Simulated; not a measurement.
# CH2 (triplet): correlated methods under varied settings at distance C1–H2 = 1.079 Å, part 2 of 2

Gaussian basis; the settings change from run to run. Earlier steps stand in the parts before.

### Step 5. CCSD on ROHF/pcseg-2

The input, in.yaml:

```yaml
crystal:
  periodic: [false, false, false]
  atoms:
    - {symbol: C, position_ang: [0.000000, -0.059567, 0.000000]}
    - {symbol: H, position_ang: [0.000000, 0.354901, -0.996161]}
    - {symbol: H, position_ang: [0.000000, 0.354901, 0.996161]}
basis:
  gaussian: {orbitals: pcseg-2}
magnetization: {spin_polarized: false, initial_magnetization: 2}
correlation: {method: ccsd, electrons: valence}
accuracy: high
scf: {lower_state_search: full}
```

Run with:

```sh
dft run in.yaml --threads 1 --pin off --events-out ev --progress --plain --max-ram 2393MiB
```

What it wrote, shortened:

```text
Functional definition: HF
  name "HF"
  cite "Fock, Z. Phys. 61, 126 (1930) doi:10.1007/BF01340294"
  parent pbe
[...]
906 factors; integrals over basis functions are off by at most 2.7e-9 eV
[...]
mean field -1059.35755050 eV, -38.9306719224 hartree, gradient 5.4e-8 eV, S^2 2.000000; 4 other end points of the search recorded, 0 dependent functions left out
1 core orbitals not correlated: weight in the atoms' cores, before any rotation towards them, 1.000 or more for the frozen orbitals, at most 0.000 for the correlated occupied ones
reference -1059.35755050 eV, -38.9306719224 hartree; 4, 2 occupied and 53, 55 virtual orbitals, 906 factors
second order -3.22091748 eV of doubles, -0.08122178 eV of singles
cycle   1  -3.68419409 eV  change   -3.8e-1 eV  update   3.8e-2
[...]
cycle  20  -3.81349965 eV  change   1.9e-10 eV  update  2.3e-10
Total energy: -1063.17105014 eV, -39.0708154496 hartree
```

Wall time 2.3 s (1 thread of Arm Neoverse V1, shared host); peak memory 0.27 GiB.

From the report: correlation -3.8135 eV; T1 0.021; largest double amplitude 0.03.

### Step 6. NEVPT2(2,10)/cc-pVDZ

The input, in.yaml:

```yaml
crystal:
  periodic: [false, false, false]
  atoms:
    - {symbol: C, position_ang: [0.000000, -0.059567, 0.000000]}
    - {symbol: H, position_ang: [0.000000, 0.354901, -0.996161]}
    - {symbol: H, position_ang: [0.000000, 0.354901, 0.996161]}
basis:
  gaussian: {orbitals: cc-pVDZ}
magnetization: {spin_polarized: false, initial_magnetization: 2}
correlation: {method: sc_nevpt2, electrons: all, active_space: {window: {electrons: 2, orbitals: 10}, states: [{multiplicity: 3, weights: [1, 0.5, 1]}], root: 2}}
```

Same command.

What it wrote, shortened:

```text
Functional definition: HF
  name "HF"
  cite "Fock, Z. Phys. 61, 126 (1930) doi:10.1007/BF01340294"
  parent pbe
[...]
405 factors; integrals over basis functions are off by at most 1.9e-7 eV
[...]
mean field -1059.10146132 eV, -38.9212608186 hartree, gradient 1.5e-6 eV, S^2 2.000000; 0 other end points of the search recorded, 0 dependent functions left out
reference -1059.10146132 eV, -38.9212608186 hartree; 5, 3 occupied and 19, 21 virtual orbitals, 405 factors
state -1059.04992151 eV, -38.9193667657 hartree
state -1051.61404129 eV, -38.6461032080 hartree
state -1050.35231852 eV, -38.5997357513 hartree
state -1059.04992151 eV, -38.9193667657 hartree; corrected -1061.81505258 eV, -39.0209834582 hartree
state -1051.61404129 eV, -38.6461032080 hartree; corrected -1054.22209658 eV, -38.7419474719 hartree
state -1050.35231852 eV, -38.5997357513 hartree; corrected -1053.02560873 eV, -38.6979773544 hartree
Total energy: -1053.02560873 eV, -38.6979773544 hartree
```

It took 1.4 s on 1 thread of Arm Neoverse V1, shared host.

From the report: 28 determinants; active occupations (of the averaged states) 0.79, 0.60, 0.60, 0.00, 0.00, 0.00, 0.00, 0.00, 0.00, 0.00.

### Step 7. BCCD(T) on ROHF/aug-cc-pVDZ

The input, in.yaml:

```yaml
crystal:
  periodic: [false, false, false]
  atoms:
    - {symbol: C, position_ang: [0.000000, -0.059567, 0.000000]}
    - {symbol: H, position_ang: [0.000000, 0.354901, -0.996161]}
    - {symbol: H, position_ang: [0.000000, 0.354901, 0.996161]}
basis:
  gaussian: {orbitals: aug-cc-pVDZ}
magnetization: {spin_polarized: false, initial_magnetization: 2}
correlation: {method: bccd_t, electrons: outside_noble_gas}
scf: {lower_state_search: off}
```

Launched as before.

What it wrote, shortened:

```text
Functional definition: HF
  name "HF"
  cite "Fock, Z. Phys. 61, 126 (1930) doi:10.1007/BF01340294"
  parent pbe
[...]
406 factors; integrals over basis functions are off by at most 9.6e-4 eV
[...]
mean field -1059.14175274 eV, -38.9227415013 hartree, gradient 2.2e-6 eV, S^2 2.000000; 0 other end points of the search recorded, 0 dependent functions left out
1 core orbitals not correlated: weight in the atoms' cores, before any rotation towards them, 1.000 or more for the frozen orbitals, at most 0.000 for the correlated occupied ones
reference -1059.14175274 eV, -38.9227415013 hartree; 4, 2 occupied and 36, 38 virtual orbitals, 406 factors
second order -2.69573383 eV of doubles, -0.07776852 eV of singles
cycle   1  -3.21852042 eV  change   -4.4e-1 eV  update   4.1e-2
[...]
cycle   9  -3.34450400 eV  change    1.5e-6 eV  update   5.8e-6
perturbative correction -0.06350166 eV, -0.0023336428 hartree
Total energy: -1062.54975840 eV, -39.0479833990 hartree
Checks for a lower state left out: stability, starts, cluster_reference, orbital_swaps, neighbouring_geometries, increment
```

Wall time 0.87 s (1 thread of Arm Neoverse V1, shared host).

From the report: correlation -3.4080 eV; largest double amplitude 0.03.

### Step 8. NEVPT2(2,7)/def2-mTZVP

The input, in.yaml:

```yaml
crystal:
  periodic: [false, false, false]
  atoms:
    - {symbol: C, position_ang: [0.000000, -0.059567, 0.000000]}
    - {symbol: H, position_ang: [0.000000, 0.354901, -0.996161]}
    - {symbol: H, position_ang: [0.000000, 0.354901, 0.996161]}
basis:
  gaussian: {orbitals: def2-mTZVP, point_charges: [{charge: -1.00, position_ang: [4.213, -0.588, -0.886]}]}
magnetization: {spin_polarized: false, initial_magnetization: 2}
correlation: {method: sc_nevpt2, electrons: outside_noble_gas, active_space: {window: {electrons: 2, orbitals: 7}, states: [{multiplicity: 3, weights: [1, 1]}]}}
output: {forces: true}
```

The command is unchanged.

What it wrote, shortened:

```text
Functional definition: HF
  name "HF"
  cite "Fock, Z. Phys. 61, 126 (1930) doi:10.1007/BF01340294"
  parent pbe
[...]
414 factors; integrals over basis functions are off by at most 1.1e-7 eV
[...]
mean field -1059.22364284 eV, -38.9257509067 hartree, gradient 1.6e-6 eV, S^2 2.000000; 0 other end points of the search recorded, 0 dependent functions left out
reference -1059.22364284 eV, -38.9257509067 hartree; 5, 3 occupied and 20, 22 virtual orbitals, 414 factors
state -1059.26755177 eV, -38.9273645301 hartree
state -1052.13516035 eV, -38.6652539800 hartree
state -1059.26755177 eV, -38.9273645301 hartree; corrected -1061.71814129 eV, -39.0174220339 hartree
state -1052.13516035 eV, -38.6652539800 hartree; corrected -1054.46624399 eV, -38.7509197236 hartree
[...]
Total energy: -1058.09219264 eV, -38.8841708787 hartree
Atom 0 at     0.000000    -0.059567     0.000000 Å, force     0.011183    -0.356154    -0.361731 eV/Å
Atom 1 at     0.000000     0.354901    -0.996161 Å, force     0.033495     0.095117    -1.520865 eV/Å
Atom 2 at     0.000000     0.354901     0.996161 Å, force     0.027712     0.245936     1.868740 eV/Å
Dipole moment:     0.074726    -0.012626    -0.121870 e Å
```

It took 0.72 s on 1 thread of Arm Neoverse V1, shared host.

From the report: 49 determinants; active occupations (of the averaged states) 0.99, 0.50, 0.50, 0.01, 0.00, 0.00, 0.00.

### Step 9. BCCD on ROHF/cc-pVDZ

The input, in.yaml:

```yaml
crystal:
  periodic: [false, false, false]
  atoms:
    - {symbol: C, position_ang: [0.000000, -0.059567, 0.000000]}
    - {symbol: H, position_ang: [0.000000, 0.354901, -0.996161]}
    - {symbol: H, position_ang: [0.000000, 0.354901, 0.996161]}
basis:
  gaussian: {orbitals: cc-pVDZ}
magnetization: {spin_polarized: false, initial_magnetization: 2}
correlation: {method: bccd, electrons: outside_noble_gas}
accuracy: high
```

Same command.

What it wrote, shortened:

```text
Functional definition: HF
  name "HF"
  cite "Fock, Z. Phys. 61, 126 (1930) doi:10.1007/BF01340294"
  parent pbe
[...]
459 factors; integrals over basis functions are off by at most 2.7e-9 eV
[...]
mean field -1059.10146133 eV, -38.9212608193 hartree, gradient 1.5e-8 eV, S^2 2.000000; 0 other end points of the search recorded, 0 dependent functions left out
1 core orbitals not correlated: weight in the atoms' cores, before any rotation towards them, 1.000 or more for the frozen orbitals, at most 0.000 for the correlated occupied ones
reference -1059.10146133 eV, -38.9212608193 hartree; 4, 2 occupied and 19, 21 virtual orbitals, 459 factors
second order -2.58051407 eV of doubles, -0.07812514 eV of singles
cycle   1  -3.09785571 eV  change   -4.4e-1 eV  update   3.9e-2
[...]
cycle  19  -3.21965153 eV  change  -2.7e-10 eV  update  4.2e-10
Total energy: -1062.32111287 eV, -39.0395808308 hartree
```

Run time: 0.6 s. Hardware: 1 thread of Arm Neoverse V1, shared host.

From the report: correlation -3.2197 eV; largest double amplitude 0.04.

### Step 10. MRCISD+Q(relaxed)(4,5)/cc-pVDZ

Changes to in.yaml since step 9:

```diff
@@ -7,5 +7,4 @@
 basis:
-  gaussian: {orbitals: cc-pVDZ}
+  gaussian: {orbitals: cc-pVDZ, fitting: {mean_field: def2-universal-jkfit}}
 magnetization: {spin_polarized: false, initial_magnetization: 2}
-correlation: {method: bccd, electrons: outside_noble_gas}
-accuracy: high
+correlation: {method: fic_mrcisd_q_relaxed, electrons: outside_noble_gas, active_space: {window: {electrons: 4, orbitals: 5}}}
```

Launched as before.

What it wrote, shortened:

```text
Functional definition: HF
  name "HF"
  cite "Fock, Z. Phys. 61, 126 (1930) doi:10.1007/BF01340294"
  parent pbe
[...]
111 factors; integrals over basis functions are off by at most 2.7e-1 eV
[...]
mean field -1059.10140770 eV, -38.9212588483 hartree, gradient 1.5e-6 eV, S^2 2.000000; 0 other end points of the search recorded, 0 dependent functions left out
reference -1059.10140770 eV, -38.9212588483 hartree; 5, 3 occupied and 19, 21 virtual orbitals, 111 factors
state -1059.73500044 eV, -38.9445429522 hartree
contracted CI cycle   1: correlation 0.00000000 eV, 0.0000000000 hartree, residual 1.36e1 eV
contracted CI cycle   2: correlation -2.43159642 eV, -0.0893595203 hartree, residual 2.76e0 eV
contracted CI cycle   3: correlation -2.53969616 eV, -0.0933321124 hartree, residual 9.49e-1 eV
contracted CI cycle   4: correlation -2.55475007 eV, -0.0938853336 hartree, residual 3.53e-1 eV
contracted CI cycle   5: correlation -2.55694086 eV, -0.0939658434 hartree, residual 1.23e-1 eV
contracted CI cycle   6: correlation -2.55718871 eV, -0.0939749517 hartree, residual 4.52e-2 eV
contracted CI cycle   7: correlation -2.55722169 eV, -0.0939761638 hartree, residual 1.64e-2 eV
contracted CI cycle   8: correlation -2.55722643 eV, -0.0939763378 hartree, residual 6.44e-3 eV
contracted CI cycle   9: correlation -2.55722714 eV, -0.0939763639 hartree, residual 2.36e-3 eV
contracted CI cycle  10: correlation -2.55722724 eV, -0.0939763675 hartree, residual 8.20e-4 eV
state -1059.73500044 eV, -38.9445429522 hartree; corrected -1062.39788138 eV, -39.0424020215 hartree
Total energy: -1062.39788138 eV, -39.0424020215 hartree
```

Wall time 0.66 s (1 thread of Arm Neoverse V1, shared host).

From the report: 48 determinants; active occupations 1.98, 1.00, 1.00, 0.02, 0.00.

### Step 11. All runs side by side

Where basis and cores are those of an earlier FCI/cc-pVDZ run (-1062.3815 eV), and the state is the same kind, the miss against it is given.

| level | correlated | functions | energy (eV) | from FCI (meV) | time |
| --- | --- | --- | --- | --- | --- |
| BCCD on UHF/cc-pVDZ | outside noble gas | 24 | -1062.3220 | 59.5 | 0.33 s |
| MRCISD+Q(relaxed)(4,4)/cc-pVDZ (mean of several states) | outside noble gas | 24 | -1056.6044 |  | 0.78 s |
| MRCISD+Q(4,4)/cc-pVDZ (beside a point charge) | outside noble gas | 24 | -1062.4011 |  | 0.39 s |
| CCSD on ROHF/pcseg-2 | valence | 58 | -1063.1711 |  | 2.3 s |
| NEVPT2(2,10)/cc-pVDZ (excited root 2 of an average) | all | 24 | -1053.0256 |  | 1.4 s |
| BCCD(T) on ROHF/aug-cc-pVDZ | outside noble gas | 41 | -1062.5498 |  | 0.87 s |
| NEVPT2(2,7)/def2-mTZVP (mean of several states, beside a point charge) | outside noble gas | 25 | -1058.0922 |  | 0.72 s |
| BCCD on ROHF/cc-pVDZ | outside noble gas | 24 | -1062.3211 | 60.4 | 0.6 s |
| MRCISD+Q(relaxed)(4,5)/cc-pVDZ | outside noble gas | 24 | -1062.3979 | -16.3 | 0.66 s |

### Step 12. What came out

What follows sums up all 2 parts.

```
quantity                        value
    runs                            9
quickest  BCCD on UHF/cc-pVDZ, 0.33 s
 slowest  CCSD on ROHF/pcseg-2, 2.3 s
```

In words: Total energies in different bases, with other cores or another treatment of relativity can't be set against each other. CCSD on ROHF/pcseg-2 took 7 times as long as BCCD on UHF/cc-pVDZ; the jobs differ in more than the method. Among the correlated runs with a miss given, it spans -16 to +60 meV.
